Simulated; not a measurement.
# C₂H₄Cl₂: a spread of methods and bases, part 2 of 2

Gaussian basis; the settings change from run to run.

## (7) SPW92/aug-cc-pVDZ

The input, in.yaml:

```yaml
crystal:
  periodic: [false, false, false]
  atoms:
    - {symbol: Cl, position_ang: [-2.031774, 0.139958, -0.476332]}
    - {symbol: C, position_ang: [-0.451307, 0.555039, 0.219230]}
    - {symbol: C, position_ang: [0.639141, -0.378713, -0.229440]}
    - {symbol: Cl, position_ang: [0.443858, -2.017868, 0.425547]}
    - {symbol: H, position_ang: [-0.214793, 1.568727, -0.108300]}
    - {symbol: H, position_ang: [-0.558773, 0.543597, 1.302919]}
    - {symbol: H, position_ang: [1.601284, -0.005760, 0.125480]}
    - {symbol: H, position_ang: [0.664565, -0.462180, -1.315004]}
basis:
  gaussian: {orbitals: aug-cc-pVDZ}
hamiltonian: {xc: {name: SPW92}}
output: {forces: true}
```

Launch:

```bash
> dft run in.yaml --threads 4 --pin off --events-out ev --progress --plain --max-ram 10444MiB
```

What it wrote:

```text
Functional definition: SPW92
  name "SPW92"
  cite "Dirac, Proc. Camb. Phil. Soc. 26, 376 (1930) doi:10.1017/S0305004100016108"
  cite "Slater, Phys. Rev. 81, 385 (1951) doi:10.1103/PhysRev.81.385"
  cite "Perdew & Wang, Phys. Rev. B 45, 13244 (1992) doi:10.1103/PhysRevB.45.13244"
  exchange = slater_x
  correlation = pw_c
1378 factors; their error is unknown
mean field evaluation 1: about -27071.6422 eV, gradient 7.1e1 eV
mean field evaluation 2: about -27039.1835 eV, gradient 1.3e2 eV
mean field evaluation 4: about -27083.8159 eV, gradient 5.1e0 eV
mean field evaluation 8: about -27083.8898 eV, gradient 4.7e-2 eV
mean field evaluation 16: about -27083.8516 eV, gradient 5.6e-5 eV
mean field -27083.85159643 eV, -995.3131880750 hartree, gradient 5.6e-5 eV, S^2 0.000000; 0 other end points of the search recorded, 0 dependent functions left out
the calculation of the forces begins
reference -27083.85166838 eV, -995.3131907189 hartree; 25, 25 occupied and 111, 111 virtual orbitals, 1378 factors
Total energy: -27083.85166838 eV, -995.3131907189 hartree
Atom 0 at    -2.031774     0.139958    -0.476332 Å, force    -0.150988    -0.089814    -0.078731 eV/Å
Atom 1 at    -0.451307     0.555039     0.219230 Å, force     0.205311    -0.545666    -0.366835 eV/Å
Atom 2 at     0.639141    -0.378713    -0.229440 Å, force    -0.576713     0.116015     0.358348 eV/Å
Atom 3 at     0.443858    -2.017868     0.425547 Å, force    -0.068517    -0.164115     0.073715 eV/Å
Atom 4 at    -0.214793     1.568727    -0.108300 Å, force     0.147255     0.543578    -0.193418 eV/Å
Atom 5 at    -0.558773     0.543597     1.302919 Å, force    -0.057595    -0.032101     0.615719 eV/Å
Atom 6 at     1.601284    -0.005760     0.125480 Å, force     0.512630     0.219797     0.208497 eV/Å
Atom 7 at     0.664565    -0.462180    -1.315004 Å, force    -0.011382    -0.047694    -0.617295 eV/Å
Dipole moment:     0.365903     0.423288     0.008361 e Å
```

Wall time 0.95 s (4 threads of Arm Neoverse V1, shared host).

Largest force 0.689 eV/Å, dipole 2.69 D.

## (8) RPBE/aug-cc-pVTZ

Options: a grid of angular degree 11, D4 dispersion.

Edit in.yaml of step 7 so:

```diff
@@ -12,4 +12,3 @@
 basis:
-  gaussian: {orbitals: aug-cc-pVDZ}
-hamiltonian: {xc: {name: SPW92}}
-output: {forces: true}
+  gaussian: {orbitals: aug-cc-pVTZ, final_grid: {core_spheres: 5, valence_spheres: 4, degree: 11}}
+hamiltonian: {xc: {name: RPBE}, dispersion: d4}
```

The command is unchanged.

What it wrote:

```text
Functional definition: RPBE
  name "RPBE"
  cite "Hammer, Hansen & Nørskov, Phys. Rev. B 59, 7413 (1999) doi:10.1103/PhysRevB.59.7413"
  cite "Perdew, Burke & Ernzerhof, Phys. Rev. Lett. 77, 3865 (1996) doi:10.1103/PhysRevLett.77.3865"
  parameter kappa = 0.804
  parameter beta = 0.06672455060314922
  exchange = rpbe_x(kappa = kappa, mu = beta*pi^2/3)
  correlation = pbe_c(beta = beta)
1338 factors; their error is unknown
mean field evaluation 1: about -27173.2216 eV, gradient 6.9e1 eV
mean field evaluation 2: about -27143.0558 eV, gradient 1.2e2 eV
mean field evaluation 4: about -27184.2762 eV, gradient 5.3e0 eV
mean field evaluation 8: about -27184.3238 eV, gradient 3.7e-1 eV
mean field -27184.32400399 eV, -999.0054809499 hartree, gradient 7.4e-6 eV, S^2 0.000000; 0 other end points of the search recorded, 0 dependent functions left out
reference -27184.32406075 eV, -999.0054830359 hartree; 25, 25 occupied and 259, 259 virtual orbitals, 1338 factors
Total energy: -27184.97388806 eV, -999.0293637490 hartree
```

Run time: 2.9 s. Hardware: 4 threads of Arm Neoverse V1, shared host; peak memory 0.86 GiB.

## (9) wB97X/6-31++G**

Options: multiplicity 3, density fitting with def2-universal-jkfit.

Edit in.yaml of step 8 so:

```diff
@@ -12,3 +12,4 @@
 basis:
-  gaussian: {orbitals: aug-cc-pVTZ, final_grid: {core_spheres: 5, valence_spheres: 4, degree: 11}}
-hamiltonian: {xc: {name: RPBE}, dispersion: d4}
+  gaussian: {orbitals: "6-31++G**", fitting: {mean_field: def2-universal-jkfit}}
+magnetization: {spin_polarized: true, initial_magnetization: 2}
+hamiltonian: {xc: {name: wB97X}}
```

Same command.

What it wrote:

```text
Functional definition: wB97X
  name "wB97X"
  cite "Chai & Head-Gordon, J. Chem. Phys. 128, 084106 (2008) doi:10.1063/1.2834918"
  cite "Becke, J. Chem. Phys. 107, 8554 (1997) doi:10.1063/1.475007"
  parameter omega = 0.3/bohr
  parameter cx = 0.157706
  parameter cx1 = 0.726479
  parameter cx2 = 1.04760
  parameter cx3 = -5.70635
  parameter cx4 = 13.2794
  parameter css1 = -4.33879
  parameter css2 = 18.2308
  parameter css3 = -31.7430
  parameter css4 = 17.2901
  parameter cos1 = 2.37031
  parameter cos2 = -11.3995
  parameter cos3 = 6.58405
  parameter cos4 = -3.78132
  # The coefficients of nought are those of the uniform gas.
  exchange = spin_sum(e_x_unif_sr(omega)*poly(b97_u_x, 1 - cx, cx1, cx2, cx3, cx4)) + cx*exact_x_sr(omega)
      + exact_x_lr(omega)
  correlation = spin_sum(e_c_pw_same_spin*poly(b97_u_same, 1, css1, css2, css3, css4))
      + integral(e_c_pw_opposite_spin*poly(b97_u_opposite, 1, cos1, cos2, cos3, cos4))
478 factors; integrals over basis functions are off by at most 2.0e-1 eV
478 factors; integrals over basis functions are off by at most 2.4e-5 eV
mean field evaluation 1: about -27172.5707 eV, gradient 2.5e1 eV
mean field evaluation 2: about -27173.4754 eV, gradient 2.1e1 eV
mean field evaluation 4: about -27175.5995 eV, gradient 5.1e-1 eV
mean field evaluation 8: about -27175.6137 eV, gradient 8.5e-2 eV
mean field evaluation 16: about -27175.6156 eV, gradient 8.5e-3 eV
mean field evaluation 32: about -27176.3571 eV, gradient 8.5e-6 eV
mean field -27176.35713838 eV, -998.7127040389 hartree, gradient 8.6e-6 eV, S^2 2.004964; 6 other end points of the search recorded, 0 dependent functions left out
reference -27176.35711741 eV, -998.7127032683 hartree; 26, 24 occupied and 82, 84 virtual orbitals, 478 factors
Total energy: -27176.35711741 eV, -998.7127032683 hartree
```

It took 21 s on 4 threads of Arm Neoverse V1, shared host.

⟨S²⟩ 2.005.

## (10) revPBE/def2-SVPD

This run has atoms shaken by 0.15 Å, D3(BJ) with three-body dispersion, high accuracy.

The input, in.yaml:

```yaml
crystal:
  periodic: [false, false, false]
  atoms:
    - {symbol: Cl, position_ang: [-2.205053, 0.284755, -0.420892]}
    - {symbol: C, position_ang: [-0.375289, 0.240654, 0.129603]}
    - {symbol: C, position_ang: [0.771048, -0.588813, -0.317968]}
    - {symbol: Cl, position_ang: [0.468809, -1.700255, 0.374588]}
    - {symbol: H, position_ang: [-0.238603, 1.679878, -0.048405]}
    - {symbol: H, position_ang: [-1.088053, 0.506799, 1.558221]}
    - {symbol: H, position_ang: [1.646504, 0.057701, 0.057397]}
    - {symbol: H, position_ang: [0.778990, -0.476484, -1.375659]}
basis:
  gaussian: {orbitals: def2-SVPD}
hamiltonian: {xc: {name: revPBE}, dispersion: d3bjatm}
accuracy: high
output: {forces: true}
```

Launched as before.

What it wrote:

```text
Functional definition: revPBE
  name "revPBE"
  cite "Zhang & Yang, Phys. Rev. Lett. 80, 890 (1998) doi:10.1103/PhysRevLett.80.890"
  cite "Perdew, Burke & Ernzerhof, Phys. Rev. Lett. 77, 3865 (1996) doi:10.1103/PhysRevLett.77.3865"
  parameter kappa = 1.245
  parameter beta = 0.06672455060314922
  exchange = pbe_x(kappa = kappa, mu = beta*pi^2/3)
  correlation = pbe_c(beta = beta)
2531 factors; integrals over basis functions are off by at most 3.8e-9 eV
mean field evaluation 1: about -27154.5604 eV, gradient 5.2e1 eV
mean field evaluation 2: about -27131.2794 eV, gradient 1.0e2 eV
mean field evaluation 4: about -27160.8011 eV, gradient 7.1e0 eV
mean field evaluation 8: about -27160.9166 eV, gradient 4.2e-1 eV
mean field evaluation 16: about -27160.9171 eV, gradient 5.4e-5 eV
mean field -27160.91708737 eV, -998.1452926300 hartree, gradient 5.9e-8 eV, S^2 0.000000; 0 other end points of the search recorded, 0 dependent functions left out
the calculation of the forces begins
reference -27160.91709228 eV, -998.1452928104 hartree; 25, 25 occupied and 101, 101 virtual orbitals, 2531 factors
Total energy: -27161.44925149 eV, -998.1648493006 hartree
Atom 0 at    -2.205053     0.284755    -0.420892 Å, force     0.745021    -1.145734    -1.060447 eV/Å
Atom 1 at    -0.375289     0.240654     0.129603 Å, force    -4.755393    11.013333     2.737871 eV/Å
Atom 2 at     0.771048    -0.588813    -0.317968 Å, force     4.794884    24.530395   -10.858994 eV/Å
Atom 3 at     0.468809    -1.700255     0.374588 Å, force    -4.308383   -28.781076    14.609033 eV/Å
Atom 4 at    -0.238603     1.679878    -0.048405 Å, force     0.263966    -3.606228     0.220714 eV/Å
Atom 5 at    -1.088053     0.506799     1.558221 Å, force     3.147701    -1.397472    -2.981101 eV/Å
Atom 6 at     1.646504     0.057701     0.057397 Å, force    -0.184830    -0.301444    -0.571474 eV/Å
Atom 7 at     0.778990    -0.476484    -1.375659 Å, force     0.297033    -0.311774    -2.095601 eV/Å
Dipole moment:     0.445445     0.038834     0.029413 e Å
```

It took 3.9 s on 4 threads of Arm Neoverse V1, shared host.

Largest force 32.563 eV/Å, dipole 2.15 D.

## (11) All runs side by side

```
                 level  charge  multiplicity  geometry  functions  energy (eV)    time
      wPBEh/cc-pVTZ-DK       0             1   relaxed        184   -27255.066   2.9 s
    SVWN5/x2c-TZVPPall       1             2    shaken        202   -27151.950   4.8 s
   wB97X-V/def2-mTZVPP       0             3   relaxed        112   -27174.460    75 s
    rPW86-PBE/def2-SVP       1             2   relaxed         84   -27190.400    28 s
B2GP-PLYP/x2c-TZVPPall       0             1    shaken        202   -27252.058     5 s
     SPW92/aug-cc-pVDZ       0             1   relaxed        136   -27083.852  0.95 s
      RPBE/aug-cc-pVTZ       0             1   relaxed        284   -27184.974   2.9 s
       wB97X/6-31++G**       0             3   relaxed        108   -27176.357    21 s
      revPBE/def2-SVPD       0             1    shaken        126   -27161.449   3.9 s
```

## (12) Summary of results

What follows sums up all 2 parts.

| quantity | value |
| --- | --- |
| runs | 9 |
| quickest | SPW92/aug-cc-pVDZ, 0.95 s |
| slowest | wB97X-V/def2-mTZVPP, 75 s |
| spread of total energies, same state and geometry | 171.2 eV |
| dipole, same state and geometry | 2.69 to 2.69 D |

What this shows: wB97X-V/def2-mTZVPP took 79 times as long as SPW92/aug-cc-pVDZ. The jobs differ in tasks and options as well as level. The totals spread over 171 eV; they can't be compared across methods or bases. Some of these runs are scalar-relativistic and others not, which shifts the totals of all-electron atoms past neon by eV; core potentials, where a basis has them, take the core out of the total altogether. At the PBE0-D4/def2-TZVP geometry and in the same state, runs without warnings or point charges leave forces up to 0.69 eV/Å (SPW92/aug-cc-pVDZ), against 32.6 eV/Å where the atoms were moved.
